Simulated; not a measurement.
# AlHO (singlet): correlated methods under varied settings at distance Al1–H3 = 1.916 Å

Aim: run AlHO (singlet) at one geometry under a spread of methods and options, and see what each costs and gives.

Method: the settings change from run to run; program: unnamed code, Gaussian basis.

24 further runs of the same task are left out: 6 for a known fault of the program, 2 for a mislabelled method, 9 that didn't finish, 7 set aside as unsound or not needed.

**1. The geometry**

The geometry derives from a PBE0/def2-TZVP stationary point (not a proven minimum). One bond is set to the value named and the two fragments are kept rigid.

3 atoms, charge 0, spin multiplicity 1.

Atoms are counted from 1 here; the program's logs count them from 0.

Bond lengths: Al1–O2 1.594 Å, Al1–H3 1.916 Å. Angles: O2–Al1–H3 180.0°.

**2. BCCD(T) on RHF/6-31G**

The input, in.yaml:

```yaml
crystal:
  periodic: [false, false, false]
  atoms:
    - {symbol: Al, position_ang: [0.000000, 0.000000, -0.107417]}
    - {symbol: O, position_ang: [0.000000, 0.000000, -1.701165]}
    - {symbol: H, position_ang: [0.000000, 0.000000, 1.808583]}
basis:
  gaussian: {orbitals: 6-31G}
magnetization: {spin_polarized: false}
correlation: {method: bccd_t, electrons: outside_noble_gas}
accuracy: high
```

Run with:

```sh
$ dft run in.yaml --threads 1 --pin off --events-out ev --progress --plain --max-ram 2393MiB
```

What it wrote (excerpt; [...] marks lines left out):

```text
Functional definition: HF
  name "HF"
  cite "Fock, Z. Phys. 61, 126 (1930) doi:10.1007/BF01340294"
  parent pbe
[...]
470 factors; integrals over basis functions are off by at most 2.9e-9 eV
[...]
mean field -8632.07913031 eV, -317.2230570055 hartree, gradient 2.0e-8 eV, S^2 0.000000; 0 other end points of the search recorded, 0 dependent functions left out
6 core orbitals not correlated: weight in the atoms' cores, before any rotation towards them, 1.000 or more for the frozen orbitals, at most 0.000 for the correlated occupied ones
reference -8632.07913031 eV, -317.2230570055 hartree; 5, 5 occupied and 13, 13 virtual orbitals, 470 factors
second order -5.48233567 eV of doubles, -0.00000000 eV of singles
cycle   1  -4.42341458 eV  change     1.1e0 eV  update   2.1e-1
[...]
cycle  24  -5.29830862 eV  change   6.4e-10 eV  update  9.7e-10
perturbative correction -0.42860929 eV, -0.0157511011 hartree
Total energy: -8637.80604822 eV, -317.4335173570 hartree
```

It took 0.45 s on 1 thread of Arm Neoverse V1, shared host.

From the report: correlation -5.7269 eV; largest double amplitude 0.11.

**3. NEVPT4(SD)(4,3)/STO-3G**

Changes to in.yaml since step 2:

```diff
@@ -7,5 +7,4 @@
 basis:
-  gaussian: {orbitals: 6-31G}
-magnetization: {spin_polarized: false}
-correlation: {method: bccd_t, electrons: outside_noble_gas}
+  gaussian: {orbitals: STO-3G}
+correlation: {method: fic_nevpt4_sd, electrons: all, active_space: {window: {electrons: 4, orbitals: 3}, states: [{multiplicity: 1, weights: [1, 1]}]}}
 accuracy: high
```

Same command.

What it wrote:

```text
Functional definition: HF
  name "HF"
  cite "Fock, Z. Phys. 61, 126 (1930) doi:10.1007/BF01340294"
  parent pbe
  exchange = exact_x
  correlation = 0
242 factors; integrals over basis functions are off by at most 3.5e-8 eV
mean field evaluation 1: about -8517.9689 eV, gradient 3.7e1 eV
mean field evaluation 2: about -8517.9704 eV, gradient 3.7e1 eV
mean field evaluation 4: about -8524.6685 eV, gradient 4.8e0 eV
mean field evaluation 8: about -8524.7758 eV, gradient 1.3e-1 eV
mean field -8524.77618826 eV, -313.2797466176 hartree, gradient 2.4e-8 eV, S^2 0.000000; 0 other end points of the search recorded, 0 dependent functions left out; unrestricted orbitals would lower it
reference -8524.77618826 eV, -313.2797466176 hartree; 11, 11 occupied and 4, 4 virtual orbitals, 242 factors
state -8525.45338445 eV, -313.3046331187 hartree
state -8523.40557001 eV, -313.2293773262 hartree
state -8525.45338445 eV, -313.3046331187 hartree; corrected -8528.71174831 eV, -313.4243757818 hartree
state -8523.40557001 eV, -313.2293773262 hartree; corrected -8525.13383894 eV, -313.2928900377 hartree
Total energy: -8526.92279362 eV, -313.3586329098 hartree
```

Wall time 0.48 s (1 thread of Arm Neoverse V1, shared host).

From the report: 5 determinants; active occupations (of the averaged states) 1.82, 1.50, 0.68.

**4. MP2 on RHF/def2-SVPD**

The input, in.yaml:

```yaml
crystal:
  periodic: [false, false, false]
  atoms:
    - {symbol: Al, position_ang: [0.000000, 0.000000, -0.107417]}
    - {symbol: O, position_ang: [0.000000, 0.000000, -1.701165]}
    - {symbol: H, position_ang: [0.000000, 0.000000, 1.808583]}
basis:
  gaussian: {orbitals: def2-SVPD}
magnetization: {spin_polarized: false}
correlation: {method: mp2, electrons: all}
accuracy: high
```

The command is unchanged.

What it wrote:

```text
Functional definition: HF
  name "HF"
  cite "Fock, Z. Phys. 61, 126 (1930) doi:10.1007/BF01340294"
  parent pbe
  exchange = exact_x
  correlation = 0
929 factors; integrals over basis functions are off by at most 3.3e-9 eV
mean field evaluation 1: about -8623.6790 eV, gradient 5.4e1 eV
mean field evaluation 2: about -8623.6840 eV, gradient 5.4e1 eV
mean field evaluation 4: about -8630.3364 eV, gradient 4.8e0 eV
mean field evaluation 8: about -8630.4431 eV, gradient 2.8e-3 eV
mean field -8630.44312403 eV, -317.1629348838 hartree, gradient 1.5e-8 eV, S^2 0.000000; 0 other end points of the search recorded, 0 dependent functions left out
reference -8630.44312403 eV, -317.1629348838 hartree; 11, 11 occupied and 44, 44 virtual orbitals, 929 factors
second order -7.97621295 eV of doubles, -0.00000000 eV of singles
Total energy: -8638.41933698 eV, -317.4560553032 hartree
```

It took 0.63 s on 1 thread of Arm Neoverse V1, shared host.

**5. MRCISD+Q(relaxed)(2,4)/6-31G***

Changes to in.yaml since step 4:

```diff
@@ -7,5 +7,3 @@
 basis:
-  gaussian: {orbitals: def2-SVPD}
-magnetization: {spin_polarized: false}
-correlation: {method: mp2, electrons: all}
-accuracy: high
+  gaussian: {orbitals: "6-31G*"}
+correlation: {method: fic_mrcisd_q_relaxed, electrons: outside_noble_gas, active_space: {window: {electrons: 2, orbitals: 4}}}
```

The command is unchanged.

What it wrote (excerpt; [...] marks lines left out):

```text
Functional definition: HF
  name "HF"
  cite "Fock, Z. Phys. 61, 126 (1930) doi:10.1007/BF01340294"
  parent pbe
[...]
322 factors; integrals over basis functions are off by at most 8.4e-4 eV
[...]
mean field -8633.49219132 eV, -317.2749860400 hartree, gradient 3.0e-6 eV, S^2 0.000000; 0 other end points of the search recorded, 0 dependent functions left out
reference -8633.49219132 eV, -317.2749860400 hartree; 11, 11 occupied and 25, 25 virtual orbitals, 322 factors
state -8634.20968568 eV, -317.3013534714 hartree
contracted CI cycle   1: correlation 0.00000000 eV, 0.0000000000 hartree, residual 2.36e1 eV
contracted CI cycle   2: correlation -5.46126024 eV, -0.2006976121 hartree, residual 5.64e0 eV
contracted CI cycle   3: correlation -5.91711776 eV, -0.2174500671 hartree, residual 2.29e0 eV
contracted CI cycle   4: correlation -6.00993949 eV, -0.2208612027 hartree, residual 1.01e0 eV
[...]
contracted CI cycle  10: correlation -6.03249497 eV, -0.2216901012 hartree, residual 1.14e-2 eV
contracted CI cycle  11: correlation -6.03249769 eV, -0.2216902010 hartree, residual 5.66e-3 eV
contracted CI cycle  12: correlation -6.03249827 eV, -0.2216902224 hartree, residual 2.70e-3 eV
contracted CI cycle  13: correlation -6.03249839 eV, -0.2216902269 hartree, residual 1.20e-3 eV
contracted CI cycle  14: correlation -6.03249842 eV, -0.2216902279 hartree, residual 6.13e-4 eV
state -8634.20934889 eV, -317.3013410944 hartree; corrected -8640.86473942 eV, -317.5459221850 hartree
state -8634.20934889 eV, -317.3013410944 hartree; corrected -8640.86473942 eV, -317.5459221850 hartree
the orbitals are reached from a further start. From the first start the search ends at -8634.20967978 eV, -317.3013532545 hartree
WARN: the results are in doubt because another end's mean lies 0.000 eV lower, and its corrected mean 0.000 eV higher
Total energy: -8640.86473942 eV, -317.5459221850 hartree
In doubt: another end's mean lies 0.000 eV lower, and its corrected mean 0.000 eV higher
```

Wall time 2.5 s (1 thread of Arm Neoverse V1, shared host).

From the report: 16 determinants; active occupations 1.95, 0.04, 0.00, 0.00. The program marks this result as in doubt; its last lines say why.

**6. CCSDT/6-31G**

The input, in.yaml:

```yaml
crystal:
  periodic: [false, false, false]
  atoms:
    - {symbol: Al, position_ang: [0.000000, 0.000000, -0.107417]}
    - {symbol: O, position_ang: [0.000000, 0.000000, -1.701165]}
    - {symbol: H, position_ang: [0.000000, 0.000000, 1.808583]}
basis:
  gaussian: {orbitals: 6-31G}
magnetization: {spin_polarized: true, initial_magnetization: 0}
hamiltonian: {xc: {name: PBE0}}
correlation: {method: ccsdt, electrons: all}
scf: {lower_state_search: off}
output: {forces: true}
```

The command is unchanged.

What it wrote (excerpt; [...] marks lines left out):

```text
Functional definition: PBE0
  name "PBE0"
  cite "Adamo & Barone, J. Chem. Phys. 110, 6158 (1999) doi:10.1063/1.478522"
  cite "Perdew, Burke & Ernzerhof, Phys. Rev. Lett. 77, 3865 (1996) doi:10.1103/PhysRevLett.77.3865"
  parent pbe
[...]
444 factors; integrals over basis functions are off by at most 8.7e-8 eV
[...]
mean field -8651.71277845 eV, -317.9445802664 hartree, gradient 2.1e-6 eV, S^2 0.000000; 0 other end points of the search recorded, 0 dependent functions left out
reference -8631.67871915 eV, -317.2083421668 hartree; 11, 11 occupied and 13, 13 virtual orbitals, 444 factors
second order -6.36141327 eV of doubles, -0.38528389 eV of singles
cycle   1  -4.82688292 eV  change     1.9e0 eV  update   2.9e-1
[...]
cycle  18  -6.20301726 eV  change    8.0e-7 eV  update   6.0e-7
[...]
Total energy: -8637.88173641 eV, -317.4362988467 hartree
Atom 0 at     0.000000     0.000000    -0.107417 Å, force    -0.000000     0.000000     5.880304 eV/Å
Atom 1 at     0.000000     0.000000    -1.701165 Å, force     0.000000    -0.000000    -3.767233 eV/Å
Atom 2 at     0.000000     0.000000     1.808583 Å, force    -0.000000    -0.000000    -2.113072 eV/Å
Dipole moment:    -0.000000     0.000000     0.775800 e Å
Checks for a lower state left out: starts, cluster_reference, orbital_swaps, neighbouring_geometries, increment
```

Wall time 55 s (1 thread of Arm Neoverse V1, shared host); peak memory 0.74 GiB.

From the report: ⟨S²⟩ of the determinant 0.000 (pure singlet: 0.00); correlation -6.2030 eV; T1 0.008; largest double amplitude 0.12. The orbitals are Kohn-Sham ones, so correlation energy and T1 don't compare with those on Hartree-Fock orbitals.

**7. The runs in one table**

Where basis and cores are those of an earlier FCI/6-31G run (-8637.8371 eV), and the state is the same kind, the miss against it is given. † marks a result that the program doubts.

```tsv
level	correlated	functions	energy (eV)	from FCI (meV)	time
BCCD(T) on RHF/6-31G	outside noble gas	24	-8637.8060	31.1	0.45 s
NEVPT4(SD)(4,3)/STO-3G (mean of several states)	all	15	-8526.9228		0.48 s
MP2 on RHF/def2-SVPD	all	55	-8638.4193		0.63 s
MRCISD+Q(relaxed)(2,4)/6-31G* †	outside noble gas	36	-8640.8647		2.5 s
CCSDT/6-31G (on PBE0 orbitals)	all	24	-8637.8817		55 s
```

**8. Summary of results**

| quantity | value |
| --- | --- |
| runs | 5 |
| quickest | BCCD(T) on RHF/6-31G, 0.45 s |
| slowest | CCSDT/6-31G (on PBE0 orbitals), 55 s |

Total energies in different bases, with other cores or another treatment of relativity can't be set against each other. CCSDT/6-31G (on PBE0 orbitals) took 122 times as long as BCCD(T) on RHF/6-31G; the jobs differ in more than the method.
